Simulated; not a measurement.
# Computed properties of CdSe

CdSe:
```cif
data_Cd4Se4
_chemical_formula_sum 'Se4 Cd4'
_space_group_name_H-M_alt 'F-43m'
_space_group_IT_number 216
_space_group_name_Hall 'F -4 2 3'
_cell_length_a 6.13330
_cell_length_b 6.13330
_cell_length_c 6.13330
_cell_angle_alpha 90.000
_cell_angle_beta 90.000
_cell_angle_gamma 90.000
loop_
_atom_site_label
_atom_site_type_symbol
_atom_site_symmetry_multiplicity
_atom_site_Wyckoff_symbol
_atom_site_fract_x
_atom_site_fract_y
_atom_site_fract_z
_atom_site_occupancy
Se1 Se 4 c 0.25000 0.25000 0.25000 1
Cd1 Cd 4 a 0.00000 0.00000 0.00000 1
```
(The calculation used a cell of 2 atoms; values per cell refer to that cell.)

Space group F-43m (No. 216), zinc blende; conventional cell a = b = c = 6.1333 Å, α = β = γ = 90.00°.

Method: plane-wave PAW r²SCAN. Structure relaxed to zero pressure with the same functional. Other levels are named where they apply.

**Cell and energy**

```
Quantity                                                      Result
-----------------------------------------------------  -------------
Volume per atom                                             28.84 Å³
Density                                                   5.51 g/cm³
Formation energy from the elements (no fitted shifts)  -764 meV/atom
```

**Electronic structure**

```
Quantity                                                                                                Result
------------------------------------------------  ------------------------------------------------------------
Band gap                                                                                      1.04 eV (direct)
Valence-band maximum                                                                                      at Γ
Conduction-band minimum                                                                                   at Γ
Electron effective mass                                                                   0.093 mₑ (isotropic)
Electron effective mass with spin–orbit coupling                                          0.091 mₑ (isotropic)
Hole effective mass, band 1 of 3 at the edge           0.70 along [100], 3.2 along [110], 1.5 along [111] (mₑ)
Hole effective mass, band 2 of 3 at the edge          0.70 along [100], 0.70 along [110], 1.5 along [111] (mₑ)
Hole effective mass, band 3 of 3 at the edge      0.099 along [100], 0.089 along [110], 0.086 along [111] (mₑ)
HSE06 gap on the r²SCAN cell                                                                           1.49 eV
Gap with spin–orbit coupling                                                                           0.92 eV
```

**Mechanics**

```
Quantity                              Result
----------------------------------  --------
Bulk modulus (Birch–Murnaghan fit)  51.5 GPa
Pressure derivative B′                   4.6
```

**Charges**

```
Property                     Result
-------------  --------------------
Bader charges  Se -0.82, Cd +0.82 e
```

Measured values beside these (the calculation is for a static lattice, so differences also hold thermal and zero-point effects unless the basis says static lattice):

| quantity | measured | r²SCAN | basis and source |
|---|---|---|---|
| gap (eV) | 1.77 | 1.04 (0.92 with spin–orbit coupling); HSE06 1.49 | 0 K or low temperature; as given in arXiv:1206.3780 |
| a (Å) | 6.077 | 6.133 | room temperature; as given in arXiv:1206.3780 |

The r²SCAN relaxation kept the symmetry of its start. The references are the lowest solids computed at this level, not always the standard phases. Scalar-relativistic: spin–orbit coupling is off unless named, which matters more the heavier the elements.

Potentials: the later of the program's two PAW sets.
